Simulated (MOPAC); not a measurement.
A run for MOPAC: AM1 on C2H6O (SMILES CCO), a point of a torsion scan.

```
AM1 1SCF PRECISE CHARGE=0 THREADS=1
C2H6O

C     -0.96290529 1     0.28351645 1     0.03084728 1
C      0.40121858 1    -0.34545113 1    -0.21156792 1
O      1.47181475 1     0.47255878 1     0.21476283 1
H     -1.74655848 1    -0.37325187 1    -0.33691937 1
H     -1.03898407 1     1.23814491 1    -0.48682258 1
H     -1.12203210 1     0.44754533 1     1.09599760 1
H      0.45891226 1    -1.30983848 1     0.31547290 1
H      0.55446303 1    -0.53128780 1    -1.27917893 1
H      1.13699754 1     1.11316363 1     0.85045907 1
```

Output:

```
*******************************************************************************
 **                                                                           **
 **                              MOPAC v23.2.5                                **
 **                                                                           **
 *******************************************************************************
 ** MOPAC's Digital Object Identifier: https://doi.org/10.5281/zenodo.6511958 **
 **                                                                           **
 ** Please cite the open-source release paper for use of this MOPAC version:  **
 ** J. E. Moussa and J. J. P. Stewart (2026)                                  **
 ** MOPAC: An open-source semiempirical molecular orbital program             **
 ** J. Open Source Softw., 11(119), 8025, https://doi.org/10.21105/joss.08025 **
 *******************************************************************************

                              AM1 CALCULATION RESULTS

 *******************************************************************************
 *  AM1        - The AM1 Hamiltonian to be used
 *
 *
 *
 *                 CHARGE ON SYSTEM = 0
 *
 *
 *
 *  PRECISE    - TIGHTER CRITERIA TO BE USED
 *  1SCF       - DO 1 SCF AND THEN STOP
 *  THREADS=1  - MULTI-THREADING NOT USED
 *  T=         - A TIME OF 172800.0 SECONDS REQUESTED
 *  DUMP=N     - RESTART FILE WRITTEN EVERY 7200.0 SECONDS REQUESTED
 *******************************************************************************
AM1 1SCF PRECISE CHARGE=0 THREADS=1
 C2H6O

   ATOM   CHEMICAL          X               Y               Z
  NUMBER   SYMBOL      (ANGSTROMS)     (ANGSTROMS)     (ANGSTROMS)

     1       C         -0.96290529  *   0.28351645  *   0.03084728  *
     2       C          0.40121858  *  -0.34545113  *  -0.21156792  *
     3       O          1.47181475  *   0.47255878  *   0.21476283  *
     4       H         -1.74655848  *  -0.37325187  *  -0.33691937  *
     5       H         -1.03898407  *   1.23814491  *  -0.48682258  *
     6       H         -1.12203210  *   0.44754533  *   1.09599760  *
     7       H          0.45891226  *  -1.30983848  *   0.31547290  *
     8       H          0.55446303  *  -0.53128780  *  -1.27917893  *
     9       H          1.13699754  *   1.11316363  *   0.85045907  *



          CARTESIAN COORDINATES

    NO.       ATOM           X           Y           Z

     1         C         -0.9629      0.2835      0.0308
     2         C          0.4012     -0.3455     -0.2116
     3         O          1.4718      0.4726      0.2148
     4         H         -1.7466     -0.3733     -0.3369
     5         H         -1.0390      1.2381     -0.4868
     6         H         -1.1220      0.4475      1.0960
     7         H          0.4589     -1.3098      0.3155
     8         H          0.5545     -0.5313     -1.2792
     9         H          1.1370      1.1132      0.8505

  H: (AM1): M.J.S. DEWAR ET AL, J. AM. CHEM. SOC. 107 3902-3909 (1985)
  C: (AM1): M.J.S. DEWAR ET AL, J. AM. CHEM. SOC. 107 3902-3909 (1985)
  O: (AM1): M.J.S. DEWAR ET AL, J. AM. CHEM. SOC. 107 3902-3909 (1985)

           Empirical Formula: C2 H6 O  =     9 atoms



      MOLECULAR POINT GROUP   :   C1


      RHF CALCULATION, NO. OF DOUBLY OCCUPIED LEVELS = 10


 -------------------------------------------------------------------------------
 AM1 1SCF PRECISE CHARGE=0 THREADS=1
 C2H6O



     1SCF WAS SPECIFIED, SO BFGS WAS NOT USED
     SCF FIELD WAS ACHIEVED


                              AM1 CALCULATION
                                                       MOPAC v23.2.5 Linux




          FINAL HEAT OF FORMATION =        -61.87239 KCAL/MOL =    -258.87407 KJ/MOL


          COSMO AREA              =         86.80 SQUARE ANGSTROMS
          COSMO VOLUME            =         68.74 CUBIC ANGSTROMS

          IONIZATION POTENTIAL    =         10.867759 EV
          HOMO LUMO ENERGIES (EV) =        -10.868  3.624
          NO. OF FILLED LEVELS    =         10
          MOLECULAR WEIGHT        =         46.0688         POINT GROUP:  C1

          MOLECULAR DIMENSIONS (Angstroms)

            Atom       Atom       Distance
            H     9    H     4     3.45459
            H     8    H     6     3.06334
            H     7    H     5     2.86644


          SCF CALCULATIONS        =          1





   ATOM   CHEMICAL          X               Y               Z
  NUMBER   SYMBOL      (ANGSTROMS)     (ANGSTROMS)     (ANGSTROMS)

     1       C         -0.96290529  *   0.28351645  *   0.03084728  *
     2       C          0.40121858  *  -0.34545113  *  -0.21156792  *
     3       O          1.47181475  *   0.47255878  *   0.21476283  *
     4       H         -1.74655848  *  -0.37325187  *  -0.33691937  *
     5       H         -1.03898407  *   1.23814491  *  -0.48682258  *
     6       H         -1.12203210  *   0.44754533  *   1.09599760  *
     7       H          0.45891226  *  -1.30983848  *   0.31547290  *
     8       H          0.55446303  *  -0.53128780  *  -1.27917893  *
     9       H          1.13699754  *   1.11316363  *   0.85045907  *

                             CARTESIAN COORDINATES

   1    C       -0.962905290     0.283516450     0.030847280
   2    C        0.401218580    -0.345451130    -0.211567920
   3    O        1.471814750     0.472558780     0.214762830
   4    H       -1.746558480    -0.373251870    -0.336919370
   5    H       -1.038984070     1.238144910    -0.486822580
   6    H       -1.122032100     0.447545330     1.095997600
   7    H        0.458912260    -1.309838480     0.315472900
   8    H        0.554463030    -0.531287800    -1.279178930
   9    H        1.136997540     1.113163630     0.850459070


           Empirical Formula: C2 H6 O  =     9 atoms



      MOLECULAR POINT GROUP   :   C1


                  EIGENVALUES
 -38.32499 -31.59905 -24.13658 -17.57184 -16.15458 -16.03074 -13.37639 -13.15858
 -12.48957 -10.86776   3.62373   3.87177   3.92690   4.23586   4.73089   4.81417
   4.97588   6.40481


              NET ATOMIC CHARGES AND DIPOLE CONTRIBUTIONS

  ATOM NO.   TYPE          CHARGE      No. of ELECS.   s-Pop       p-Pop
    1          C          -0.252938        4.2529     1.22238     3.03056
    2          C          -0.017351        4.0174     1.21942     2.79793
    3          O          -0.332547        6.3325     1.86907     4.46348
    4          H           0.086544        0.9135     0.91346
    5          H           0.082161        0.9178     0.91784
    6          H           0.075656        0.9243     0.92434
    7          H           0.066942        0.9331     0.93306
    8          H           0.090748        0.9093     0.90925
    9          H           0.200785        0.7992     0.79921
 DIPOLE           X         Y         Z       TOTAL
 POINT-CHG.    -1.273    -0.154     0.067     1.284
 HYBRID        -0.509     0.266     0.347     0.671
 SUM           -1.781     0.112     0.414     1.832


          ATOMIC ORBITAL ELECTRON POPULATIONS

     Atom    s        px        py        pz
    1  C   1.22238   0.98371   1.02354   1.02331
    2  C   1.21942   0.85764   0.93703   1.00326
    3  O   1.86907   1.32819   1.49808   1.63720
    4  H   0.91346
    5  H   0.91784
    6  H   0.92434
    7  H   0.93306
    8  H   0.90925
    9  H   0.79921

 **********************
 *                    *
 * JOB ENDED NORMALLY *
 *                    *
 **********************




 == MOPAC DONE ==
```

The run finished.

Cost: very roughly 0.020 core-seconds.
